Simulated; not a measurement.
System: chalcopyrite CuGaS2. Method: revPBE (PAW).

Run with plane-wave cutoff 520 eV, 10×10×10 k mesh, Fermi–Dirac smearing 0.01 eV, no spin polarisation, scalar-relativistic PAW data made under PBE.

Shape and atoms are relaxed at each volume.

The direct gap at Γ against volume; x = 100 ln(V/19.666 Å³). One gap is withheld.

```tsv
V (Å³/atom)	x	gap (eV)
18.880	-4.08	0.799
19.273	-2.02	0.698
19.666	0.00	0.603
20.060	1.98	0.513
20.453	3.92	?
```

Problem. Fit a straight line to the rows shown, give the volume deformation potential and predict the withheld gap.

Solution. Means of the 4 rows: x̄ = -1.030, ȳ = 0.6532 eV. Σ(x − x̄)(y − ȳ) = -0.9628 and Σ(x − x̄)² = 20.404, so the slope is -0.0472 eV per unit of x, and dE_g/d ln V = -4.7 eV. At x = 3.92: 0.6532 + (-0.0472) × (3.92 − (-1.030)) = 0.420 eV. The run gives 0.428 eV, 0.008 eV above the line, as the curve bends the same way over all rows.

Measured, for comparison: band gap 2.5 eV (temperature not stated, no zero-point or thermal correction, direct or pseudo-direct at Γ; as tabulated in Ghosh et al. (2024), arXiv:2401.16805).

Spin–orbit coupling is not included.

Note: the bulk modulus comes from volumes at which shape and atoms were relaxed.
